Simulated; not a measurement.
Diatomic F$_{2}$, closed-shell singlet (the spin of the measured ground state).

The constants come from a fifth-degree fit in 1/R (seven points, main isotopes). Runs in def2 and cc sets follow the lowest solution found near the PBE0 minimum. The singlet is held restricted.

Correlated levels freeze the cores. CBS(a, b) extrapolates the correlation energy as X⁻³ and adds the Hartree–Fock energy of set b.

The values were computed with an electronic-structure code (Gaussian orbitals). Each number belongs to the level named beside it.

Doubts at one or more of the structures used: a restricted determinant that unrestricted orbitals would lower (CCSD(T)/aug-cc-pVTZ, CCSD(T)/def2-TZVPP, CCSD(T)/aug-cc-pVQZ, CCSD(T)/def2-QZVPP, CCSD(T)/aug-cc-pV5Z, CCSD(T)/CBS(def2-TZVPP, def2-QZVPP), CCSD(T)/CBS(aug-cc-pVQZ, aug-cc-pV5Z)).

Quantity: ω_e, from seven points a level.

Costs are ratios of core time to PBE/def2-TZVPP (roughly 5 s), for whole runs (searches for the state included, and forces where a run took them) on one shared machine, so rough; each error counts from the measured 916.93 cm⁻¹ [Irikura, J. Phys. Chem. Ref. Data 36, 389 (2007)].

A star marks coupled-cluster runs past 200 virtual orbitals, where the program's memory plan changes under this machine's limit, so their costs aren't comparable with smaller runs.

```
level                                  basis functions   cost  error (cm⁻¹)
-------------------------------------  ---------------  -----  ------------
PBE0/def2-TZVPP                                     62   ×0.9           183
PBE/def2-TZVPP                                      62     ×1            80
B3LYP/def2-TZVPP                                    62     ×1           132
CAM-B3LYP/def2-TZVPP                                62     ×1           182
wB97X-V/def2-TZVPP                                  62     ×2           192
CCSD(T)/def2-TZVPP                                  62     ×3            -1
CCSD(T)/aug-cc-pVTZ                                 92     ×5            -1
CCSD(T)/def2-QZVPP                                 114    ×10             2
CCSD(T)/CBS(def2-TZVPP, def2-QZVPP)                  -    ×10             8
CCSD(T)/aug-cc-pVQZ                                160    ×30             5
CCSD(T)/aug-cc-pV5Z                                254  ×100*            10
CCSD(T)/CBS(aug-cc-pVQZ, aug-cc-pV5Z)                -  ×100*            14
```

What the step from CCSD(T)/aug-cc-pVTZ to CCSD(T)/aug-cc-pVQZ costs and buys: 92 to 160 functions, cost ×5 (rough); the error goes from -1 to 5 cm⁻¹.

The program is an electronic-structure code.
